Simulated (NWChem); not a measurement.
**C2H3F (SMILES C=CF): TPSSh/6-31G(d) (density fitting with weigend coulomb fitting, spherical functions)**

What is the vertical ionisation energy of C2H3F at TPSSh/6-31G* (density fitting with weigend coulomb fitting, spherical functions)? 

Program for the calculation: NWChem 7.3.0.

**What was measured.**

NIST CCCBDB quotes, for the gas: dipole moment 1.43 D.

The results are compared with them further down.

## (1) Starting point

The species is C2H3F (6 atoms), meant as a singlet with charge 0. As SMILES, `C=CF`. The shape is that of a PBE0-D4/def2-TZVP optimisation.

Bond lengths: C1–C2 1.316 Å, C2–F3 1.336 Å, C1–H4 1.082 Å, C1–H5 1.081 Å, C2–H6 1.084 Å. Angles: C1–C2–F3 122.3°, C1–C2–H6 125.7°, F3–C2–H6 112.0°, C2–C1–H4 121.6°, C2–C1–H5 119.2°, H4–C1–H5 119.2°.

## (2) The energy at TPSSh/6-31G(d) (density fitting with weigend coulomb fitting, spherical functions)

c2h3f.nw reads:

```
start c2h3f
title "C2H3F TPSSh"
memory total 2200 mb
geometry noautosym nocenter noautoz
 C       -0.536200       0.076400      -0.442800
 C        0.490000      -0.016300       0.376600
 F        0.966200      -1.192400       0.795500
 H       -1.043900      -0.803300      -0.816600
 H       -0.880200       1.054100      -0.749700
 H        1.046100       0.817400       0.790700
end
basis spherical bse
 * library 6-31G*
end
basis "cd basis" spherical
 * library "weigend coulomb fitting"
end
dft
 xc xctpssh
 mult 1
 grid fine
 convergence energy 1e-08
 iterations 100
 mulliken
 noprint "final vectors analysis"
end
task dft energy
```

Launch:

```bash
$ nwchem c2h3f.nw > c2h3f.out
```

Output:

```text
[...]
          Wavefunction type:  closed shell.
          No. of atoms     :     6
          No. of electrons :    24
[...]
          Charge           :     0
          Spin multiplicity:     1
[...]
          AO basis - number of functions:    48
[...]
              XC Information
              --------------
                  TPSS hybrid Method XC Functional
                     Hartree-Fock (Exact) Exchange  0.100
                  TPSS metaGGA Exchange Functional  0.900
             TPSS03 metaGGA Correlation Functional  1.000
[...]
 d= 0,ls=0.0,diis     1   -177.7684008880 -2.46D+02  1.68D-02  3.99D-01     0.5
[...]
 d= 0,ls=0.0,diis     8   -177.8194845367 -5.24D-09  5.76D-06  1.36D-07     3.0
         Total DFT energy =     -177.819484536672
      One electron energy =     -377.740421405975
           Coulomb energy =      154.570173823136
    Exchange-Corr. energy =      -22.442539683560
 Nuclear repulsion energy =       67.793302729728
[...]
      Total Density - Mulliken Population Analysis
     ---------------------------------------------
    Atom       Charge   Shell Charges
 -----------   ------   -------------------------------------------------------
    1 C    6     6.43   2.00  0.68  2.08  0.61  1.04  0.03
    2 C    6     5.79   2.00  0.69  1.96  0.44  0.63  0.07
    3 F    9     9.29   2.00  0.94  3.30  1.03  2.01  0.02
    4 H    1     0.82   0.53  0.29
    5 H    1     0.83   0.53  0.30
    6 H    1     0.84   0.54  0.30
[...]
```

It took 3.6 s on 1 thread of Intel Xeon 6975P-C (Granite Rapids), shared host; peak memory 0.12 GiB.

## (3) The doublet cation, same level

calc.nw reads:

```
start calc
title "C2H3F energy"
memory 2200 mb
charge 1

geometry units angstroms noautosym nocenter noautoz
  C    -0.536200    0.076400   -0.442800
  C     0.490000   -0.016300    0.376600
  F     0.966200   -1.192400    0.795500
  H    -1.043900   -0.803300   -0.816600
  H    -0.880200    1.054100   -0.749700
  H     1.046100    0.817400    0.790700
end

basis spherical bse
  C library 6-31G*
  F library 6-31G*
  H library 6-31G*
end

basis "cd basis" spherical
  C library "weigend coulomb fitting"
  F library "weigend coulomb fitting"
  H library "weigend coulomb fitting"
end

dft
  xc xctpssh
  mult 2
  grid fine
  convergence energy 1e-08
  iterations 100
  mulliken
  print low
end

task dft energy
```

Launch:

```bash
$ nwchem calc.nw > calc.out
```

Output:

```text
[...]
 d= 0,ls=0.0,diis     1   -177.2921297091 -2.45D+02  2.62D-02  3.99D-01     0.9
[...]
 d= 0,ls=0.5,diis    80   -177.4503176478 -7.36D-09  8.95D-09  5.96D-10    48.0
[...]
         Total DFT energy =     -177.450317652146
      One electron energy =     -370.037335454247
           Coulomb energy =      146.889227136299
    Exchange-Corr. energy =      -22.095512063926
 Nuclear repulsion energy =       67.793302729728
[...]
      Total Density - Mulliken Population Analysis
     ---------------------------------------------
    Atom       Charge   Shell Charges
 -----------   ------   -------------------------------------------------------
    1 C    6     6.23   2.00  0.74  2.01  0.66  0.80  0.03
    2 C    6     5.63   2.00  0.74  1.89  0.46  0.46  0.08
    3 F    9     9.12   2.00  0.96  3.25  1.02  1.86  0.02
    4 H    1     0.67   0.51  0.16
    5 H    1     0.67   0.51  0.16
    6 H    1     0.68   0.52  0.17
[...]
      <S2> =      0.7526 (Exact =     0.7500)
[...]
```

Run time: 49 s. Hardware: 1 thread of Intel Xeon 6975P-C (Granite Rapids), shared host; peak memory 0.12 GiB.

## (4) Outcome

At TPSSh/6-31G* (density fitting with weigend coulomb fitting, spherical functions):

| quantity | value |
| --- | --- |
| singlet C2H3F: total energy | -177.81948 Eh |
| singlet C2H3F: dipole moment | 1.17 D |
| doublet cation: total energy | -177.45032 Eh |
| doublet cation: ⟨S²⟩ | 0.753 |
| vertical ionisation energy (to the doublet cation) | 10.046 eV |

What this shows: Removing an electron at fixed nuclei costs 10.05 eV (232 kcal/mol). At TPSSh/6-31G*: The measured dipole moment is 1.43 D (NIST CCCBDB); the computed value is 0.26 D (18 %) too low. Mulliken charges (doublet cation) run from -0.23 on C1 to +0.37 on C2; they depend strongly on the basis.
